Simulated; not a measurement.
AgF₂ in space group Pbca (No. 61; Ag on 4a, F on 8c) is relaxed with r²SCAN in a plane-wave PAW code. What lattice parameters of the conventional cell result?

a = 5.144 Å, b = 5.621 Å, c = 5.783 Å.

These are the values of the symmetrised cell.

Give the free coordinates with the occupied sites.

In one choice of origin and axes:

```tsv
atom	site	symmetry	x	y	z
Ag	4a	-1	0.0000	0.0000	0.0000
F	8c	1	0.1859	0.1967	0.3707
```

Is it a metal or does it have a gap at this level?

A gap of 0.74 eV, indirect.

Measured, for comparison: gap (eV) 3.40 [optical gap; temperature not stated; as given in Nimrod Bachar, Kacper Koteras, Jakub Gawraczynski et al., Physical Review Research (2022), arXiv:2105.08862] against 0.74 (no spin–orbit coupling). The calculation is for a static lattice.

The workflow started from a Materials Project entry (that database holds measured and hypothetical structures alike); the Crystallography Open Database files this formula in space group No. 61, but the cells were not matched. Whether it is the stable phase at ambient conditions was not checked. The r²SCAN relaxation kept the symmetry of its start, as lowered by the spin order; its stability against distortions is not shown here. Magnetic state: antiferromagnetic, the only order run, not a proven ground state. Other orbital occupations within this spin state were not tried. No Hubbard U is applied. A crystal of weakly bound layers computed without a dispersion correction: the cell and the soft elastic constants depend strongly on that. Scalar-relativistic: spin–orbit coupling is off unless named, which matters more the heavier the elements.

Potentials: the later of the program's two PAW sets.
